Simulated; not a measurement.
# C6H8: a spread of methods and bases, part 2 of 2

Gaussian basis; the settings change from run to run.

**8. B97/aug-cc-pVDZ**

Options: multiplicity 3, finite nuclei.

Contents of in.yaml:

```yaml
crystal:
  periodic: [false, false, false]
  atoms:
    - {symbol: C, position_ang: [0.120538, 1.147005, 0.986853]}
    - {symbol: C, position_ang: [-0.555565, 1.319707, -0.146710]}
    - {symbol: C, position_ang: [-0.776787, 0.035500, -0.854158]}
    - {symbol: C, position_ang: [0.483700, -0.658998, -1.297237]}
    - {symbol: C, position_ang: [-0.123628, -1.009718, 0.023317]}
    - {symbol: C, position_ang: [0.399650, -0.305601, 1.261520]}
    - {symbol: H, position_ang: [0.457064, 1.944199, 1.639026]}
    - {symbol: H, position_ang: [-0.876715, 2.275987, -0.542559]}
    - {symbol: H, position_ang: [-1.698527, -0.149448, -1.392532]}
    - {symbol: H, position_ang: [1.394386, -0.070361, -1.313028]}
    - {symbol: H, position_ang: [0.399729, -1.397209, -2.086096]}
    - {symbol: H, position_ang: [-0.567222, -1.991666, 0.126583]}
    - {symbol: H, position_ang: [1.465636, -0.496327, 1.430211]}
    - {symbol: H, position_ang: [-0.122251, -0.643060, 2.164792]}
basis:
  gaussian: {orbitals: aug-cc-pVDZ, nuclear_model: gaussian}
magnetization: {spin_polarized: true, initial_magnetization: 2}
hamiltonian: {xc: {name: B97}}
output: {forces: true}
```

Run with:

```bash
dft run in.yaml --threads 4 --pin off --events-out ev --progress --plain --max-ram 10444MiB
```

What it wrote:

```text
Functional definition: B97
  name "B97"
  cite "Becke, J. Chem. Phys. 107, 8554 (1997) doi:10.1063/1.475007"
  parameter cx = 0.1943
  parameter cx0 = 0.8094
  parameter cx1 = 0.5073
  parameter cx2 = 0.7481
  parameter css0 = 0.1737
  parameter css1 = 2.3487
  parameter css2 = -2.4868
  parameter cos0 = 0.9454
  parameter cos1 = 0.7471
  parameter cos2 = -4.5961
  exchange = spin_sum(e_x_unif_s*poly(b97_u_x, cx0, cx1, cx2)) + cx*exact_x
  correlation = spin_sum(e_c_pw_same_spin*poly(b97_u_same, css0, css1, css2))
      + integral(e_c_pw_opposite_spin*poly(b97_u_opposite, cos0, cos1, cos2))
2104 factors; integrals over basis functions are off by at most 4.9e-4 eV
mean field evaluation 1: about -6330.4149 eV, gradient 5.3e1 eV
mean field evaluation 2: about -6300.9689 eV, gradient 9.0e1 eV
mean field evaluation 4: about -6344.9742 eV, gradient 9.0e0 eV
mean field evaluation 8: about -6345.3930 eV, gradient 2.5e-1 eV
mean field evaluation 16: about -6345.3936 eV, gradient 2.3e-4 eV
mean field -6345.39356644 eV, -233.1889125045 hartree, gradient 7.8e-5 eV, S^2 2.007815; 0 other end points of the search recorded, 0 dependent functions left out
the calculation of the forces begins
reference -6345.39366658 eV, -233.1889161844 hartree; 23, 21 occupied and 187, 189 virtual orbitals, 2104 factors
Total energy: -6345.39366658 eV, -233.1889161844 hartree
Atom 0 at     0.120538     1.147005     0.986853 Å, force     5.091575    -1.444388     7.875086 eV/Å
Atom 1 at    -0.555565     1.319707    -0.146710 Å, force    -5.433457     0.926253    -8.401360 eV/Å
Atom 2 at    -0.776787     0.035500    -0.854158 Å, force    -1.121460     1.625015     0.666281 eV/Å
Atom 3 at     0.483700    -0.658998    -1.297237 Å, force     1.261954    -0.727450    -0.204830 eV/Å
Atom 4 at    -0.123628    -1.009718     0.023317 Å, force    -0.037053    -0.448482     0.305063 eV/Å
Atom 5 at     0.399650    -0.305601     1.261520 Å, force     0.279878     0.607586    -0.162099 eV/Å
Atom 6 at     0.457064     1.944199     1.639026 Å, force     0.103247     0.093360     0.231505 eV/Å
Atom 7 at    -0.876715     2.275987    -0.542559 Å, force    -0.173298     0.129875    -0.164276 eV/Å
Atom 8 at    -1.698527    -0.149448    -1.392532 Å, force    -0.174252     0.002194    -0.333588 eV/Å
Atom 9 at     1.394386    -0.070361    -1.313028 Å, force     0.278214     0.087526    -0.052827 eV/Å
Atom 10 at     0.399729    -1.397209    -2.086096 Å, force    -0.055103    -0.128178    -0.313296 eV/Å
Atom 11 at    -0.567222    -1.991666     0.126583 Å, force    -0.195282    -0.271353     0.012358 eV/Å
Atom 12 at     1.465636    -0.496327     1.430211 Å, force     0.419344    -0.140354     0.223348 eV/Å
Atom 13 at    -0.122251    -0.643060     2.164792 Å, force    -0.244304    -0.311601     0.318636 eV/Å
Dipole moment:     0.007521    -0.139808    -0.025180 e Å
```

Wall time 28 s (4 threads of Arm Neoverse N1, shared host); peak memory 1 GiB.

Largest force 10.048 eV/Å, dipole 0.68 D, ⟨S²⟩ 2.008.

**9. SVWN5/def2-TZVPD**

Set apart from the defaults: charge -1, multiplicity 2, atoms shaken by 0.08 Å, a point charge of 2.00 e beside it, high accuracy, the search for lower states set to light.

Contents of in.yaml:

```yaml
crystal:
  periodic: [false, false, false]
  atoms:
    - {symbol: C, position_ang: [0.070633, 1.077056, 0.859080]}
    - {symbol: C, position_ang: [-0.684656, 1.420880, -0.104509]}
    - {symbol: C, position_ang: [-0.873216, 0.144862, -0.855866]}
    - {symbol: C, position_ang: [0.428403, -0.618810, -1.257284]}
    - {symbol: C, position_ang: [-0.014685, -0.943799, -0.039591]}
    - {symbol: C, position_ang: [0.350169, -0.206362, 1.094765]}
    - {symbol: H, position_ang: [0.365097, 1.859675, 1.753906]}
    - {symbol: H, position_ang: [-0.769790, 2.238860, -0.602957]}
    - {symbol: H, position_ang: [-1.693159, -0.059347, -1.383366]}
    - {symbol: H, position_ang: [1.499661, 0.011114, -1.359797]}
    - {symbol: H, position_ang: [0.446515, -1.488188, -2.073112]}
    - {symbol: H, position_ang: [-0.574443, -2.027771, 0.027809]}
    - {symbol: H, position_ang: [1.357242, -0.566258, 1.388149]}
    - {symbol: H, position_ang: [-0.153908, -0.533814, 2.197205]}
basis:
  gaussian: {orbitals: def2-TZVPD, point_charges: [{charge: 2.00, position_ang: [4.456, 0.731, -0.925]}]}
total_charge: -1
magnetization: {spin_polarized: true, initial_magnetization: 1}
hamiltonian: {xc: {name: SVWN5}}
accuracy: high
scf: {lower_state_search: light}
output: {forces: true}
```

Same command.

What it wrote:

```text
Functional definition: SVWN5
  name "SVWN5"
  cite "Dirac, Proc. Camb. Phil. Soc. 26, 376 (1930) doi:10.1017/S0305004100016108"
  cite "Slater, Phys. Rev. 81, 385 (1951) doi:10.1103/PhysRev.81.385"
  cite "Vosko, Wilk & Nusair, Can. J. Phys. 58, 1200 (1980) doi:10.1139/p80-159"
  exchange = slater_x
  correlation = vwn5_c
4849 factors; integrals over basis functions are off by at most 3.6e-9 eV
mean field evaluation 1: about -6294.4211 eV, gradient 4.2e1 eV
mean field evaluation 2: about -6282.6447 eV, gradient 6.6e1 eV
mean field evaluation 4: about -6303.4315 eV, gradient 1.4e1 eV
mean field evaluation 8: about -6305.1735 eV, gradient 4.6e-1 eV
mean field evaluation 16: about -6305.1605 eV, gradient 5.9e-3 eV
mean field evaluation 32: about -6305.1605 eV, gradient 3.1e-8 eV
mean field -6305.16053719 eV, -231.7103759505 hartree, gradient 3.1e-8 eV, S^2 0.750705; 2 other end points of the search recorded, 0 dependent functions left out
the calculation of the forces begins
reference -6305.16054225 eV, -231.7103761364 hartree; 23, 22 occupied and 271, 272 virtual orbitals, 4849 factors
Total energy: -6305.16054225 eV, -231.7103761364 hartree
Atom 0 at     0.070633     1.077056     0.859080 Å, force     2.863962     7.562049     6.331120 eV/Å
Atom 1 at    -0.684656     1.420880    -0.104509 Å, force    -0.303500    -6.723638    -1.991603 eV/Å
Atom 2 at    -0.873216     0.144862    -0.855866 Å, force     4.425137     0.258981     0.897879 eV/Å
Atom 3 at     0.428403    -0.618810    -1.257284 Å, force     6.803175     4.217234    -7.168345 eV/Å
Atom 4 at    -0.014685    -0.943799    -0.039591 Å, force    -5.164300    -5.272173     0.966936 eV/Å
Atom 5 at     0.350169    -0.206362     1.094765 Å, force     0.718342    -5.349808     5.919775 eV/Å
Atom 6 at     0.365097     1.859675     1.753906 Å, force    -0.334987    -1.348514    -2.299677 eV/Å
Atom 7 at    -0.769790     2.238860    -0.602957 Å, force    -1.281793     5.897973    -2.425710 eV/Å
Atom 8 at    -1.693159    -0.059347    -1.383366 Å, force    -3.535185    -1.292563    -1.964597 eV/Å
Atom 9 at     1.499661     0.011114    -1.359797 Å, force     5.000973    -1.193796     4.898299 eV/Å
Atom 10 at     0.446515    -1.488188    -2.073112 Å, force    -0.733065     1.862055     1.421956 eV/Å
Atom 11 at    -0.574443    -2.027771     0.027809 Å, force     1.437379     2.414900     0.272651 eV/Å
Atom 12 at     1.357242    -0.566258     1.388149 Å, force     0.374683     0.749020    -0.175299 eV/Å
Atom 13 at    -0.153908    -0.533814     2.197205 Å, force     0.578900     0.542808    -2.542310 eV/Å
Dipole moment:    -4.389719    -0.686287     1.412875 e Å
```

It took 58 s on 4 threads of Arm Neoverse N1, shared host; peak memory 3 GiB.

Largest force 10.745 eV/Å, ⟨S²⟩ 0.751.

**10. B97M-V/aug-cc-pVDZ**

Set apart from the defaults: unrestricted orbitals, a point charge of 1.00 e beside it.

Contents of in.yaml:

```yaml
crystal:
  periodic: [false, false, false]
  atoms:
    - {symbol: C, position_ang: [0.120538, 1.147005, 0.986853]}
    - {symbol: C, position_ang: [-0.555565, 1.319707, -0.146710]}
    - {symbol: C, position_ang: [-0.776787, 0.035500, -0.854158]}
    - {symbol: C, position_ang: [0.483700, -0.658998, -1.297237]}
    - {symbol: C, position_ang: [-0.123628, -1.009718, 0.023317]}
    - {symbol: C, position_ang: [0.399650, -0.305601, 1.261520]}
    - {symbol: H, position_ang: [0.457064, 1.944199, 1.639026]}
    - {symbol: H, position_ang: [-0.876715, 2.275987, -0.542559]}
    - {symbol: H, position_ang: [-1.698527, -0.149448, -1.392532]}
    - {symbol: H, position_ang: [1.394386, -0.070361, -1.313028]}
    - {symbol: H, position_ang: [0.399729, -1.397209, -2.086096]}
    - {symbol: H, position_ang: [-0.567222, -1.991666, 0.126583]}
    - {symbol: H, position_ang: [1.465636, -0.496327, 1.430211]}
    - {symbol: H, position_ang: [-0.122251, -0.643060, 2.164792]}
basis:
  gaussian: {orbitals: aug-cc-pVDZ, point_charges: [{charge: 1.00, position_ang: [5.867, -0.283, 0.145]}]}
magnetization: {spin_polarized: true, initial_magnetization: 0}
hamiltonian: {xc: {name: B97M-V}}
output: {forces: true}
```

The command is unchanged.

What it wrote:

```text
Functional definition: B97M-V
  name "B97M-V"
  cite "Mardirossian & Head-Gordon, J. Chem. Phys. 142, 074111 (2015) doi:10.1063/1.4907719"
  cite "Becke, J. Chem. Phys. 107, 8554 (1997) doi:10.1063/1.475007"
  cite "Vydrov & Van Voorhis, J. Chem. Phys. 133, 244103 (2010) doi:10.1063/1.3521275"
  # Of w^i u^j: cxij and so on, Table III.
  parameter cx00 = 1.000
  parameter cx01 = 1.308
  parameter cx02 = 1.901
  parameter cx10 = 0.416
  parameter cx11 = 3.070
  parameter css00 = 1.000
  parameter css02 = -1.855
  parameter css10 = -5.668
  parameter css32 = -20.497
  parameter css42 = -20.364
  parameter cos00 = 1.000
  parameter cos01 = 1.573
  parameter cos03 = -6.298
  parameter cos10 = 2.535
  parameter cos32 = -6.427
  parameter b = 6.0
  parameter c = 0.01
  gx(w, u) = cx00 + cx01*u + cx02*u^2 + (cx10 + cx11*u)*w
  gss(w, u) = css00 + css02*u^2 + css10*w + (css32*w^3 + css42*w^4)*u^2
  gos(w, u) = cos00 + cos01*u + cos03*u^3 + cos10*w + cos32*w^3*u^2
  exchange = spin_sum(e_x_unif_s*gx(b97_w, b97_u_x))
  correlation = spin_sum(e_c_pw_mod_same_spin*gss(b97_w, b97_u_same))
      + integral(e_c_pw_mod_opposite_spin*gos(b97_w_opposite, b97_u_opposite)) + vv10(b, c)
1892 factors; their error is unknown
mean field evaluation 1: about -6335.9870 eV, gradient 5.5e1 eV
mean field evaluation 2: about -6263.7543 eV, gradient 1.2e2 eV
mean field evaluation 4: about -6351.7753 eV, gradient 1.1e1 eV
mean field evaluation 8: about -6352.3556 eV, gradient 2.9e-1 eV
mean field evaluation 16: about -6352.2799 eV, gradient 4.3e-3 eV
mean field -6352.27990370 eV, -233.4419807311 hartree, gradient 5.6e-5 eV, S^2 0.000000; 0 other end points of the search recorded, 0 dependent functions left out
the calculation of the forces begins
reference -6352.28006772 eV, -233.4419867587 hartree; 22, 22 occupied and 188, 188 virtual orbitals, 1892 factors
Total energy: -6352.28006772 eV, -233.4419867587 hartree
Atom 0 at     0.120538     1.147005     0.986853 Å, force     0.293052    -0.018344     0.330683 eV/Å
Atom 1 at    -0.555565     1.319707    -0.146710 Å, force    -0.159358     0.076386    -0.388498 eV/Å
Atom 2 at    -0.776787     0.035500    -0.854158 Å, force    -0.129533     0.146264     0.006033 eV/Å
Atom 3 at     0.483700    -0.658998    -1.297237 Å, force     0.053889    -0.140104    -0.147151 eV/Å
Atom 4 at    -0.123628    -1.009718     0.023317 Å, force     0.009520    -0.165679     0.192749 eV/Å
Atom 5 at     0.399650    -0.305601     1.261520 Å, force    -0.204300     0.055859    -0.046572 eV/Å
Atom 6 at     0.457064     1.944199     1.639026 Å, force    -0.009331     0.065265     0.076186 eV/Å
Atom 7 at    -0.876715     2.275987    -0.542559 Å, force    -0.047735     0.041612    -0.016501 eV/Å
Atom 8 at    -1.698527    -0.149448    -1.392532 Å, force    -0.027191    -0.017355    -0.037598 eV/Å
Atom 9 at     1.394386    -0.070361    -1.313028 Å, force     0.110060     0.136722    -0.015344 eV/Å
Atom 10 at     0.399729    -1.397209    -2.086096 Å, force     0.001233    -0.031661    -0.062783 eV/Å
Atom 11 at    -0.567222    -1.991666     0.126583 Å, force    -0.029024    -0.054228     0.008013 eV/Å
Atom 12 at     1.465636    -0.496327     1.430211 Å, force     0.162179    -0.061095     0.062338 eV/Å
Atom 13 at    -0.122251    -0.643060     2.164792 Å, force     0.017762    -0.037146     0.043158 eV/Å
Dipole moment:    -0.257677    -0.050911    -0.021036 e Å
```

It took 35 s on 4 threads of Arm Neoverse N1, shared host; peak memory 0.59 GiB.

Largest force 0.442 eV/Å, dipole 1.27 D, ⟨S²⟩ 0.000.

**11. The runs in one table**

```csv
level,charge,multiplicity,geometry,functions,energy (eV),time
rPW86-PBE/STO-3G,0,1,shaken,38,-6287.846,4.3 s
B2PLYP/def2-TZVPP,0,1,shaken,298,-6344.022,2.7 min
B97/def2-mTZVPP,0,1,relaxed,154,-6350.829,28 s
HSE06/6-31G,0,1,shaken,70,-6341.032,2.4 s
B97M-V/def2-mTZVPP,0,1,relaxed,154,-6353.328,10 s
wPBEh/6-31G*,0,1,relaxed,106,-6344.003,2.3 s
B97/aug-cc-pVDZ,0,3,relaxed,210,-6345.394,28 s
SVWN5/def2-TZVPD,-1,2,"shaken, point charge",294,-6305.161,58 s
B97M-V/aug-cc-pVDZ,0,1,"relaxed, point charge",210,-6352.280,35 s
```

**12. Results**

What follows sums up all 2 parts.

```
                                         quantity                       value
                                             runs                           9
                                         quickest         wPBEh/6-31G*, 2.3 s
                                          slowest  B2PLYP/def2-TZVPP, 2.7 min
spread of total energies, same state and geometry                      9.3 eV
```

B2PLYP/def2-TZVPP took 69 times as long as wPBEh/6-31G*. The jobs differ in tasks and options as well as level. The totals spread over 9 eV; they can't be compared across methods or bases.
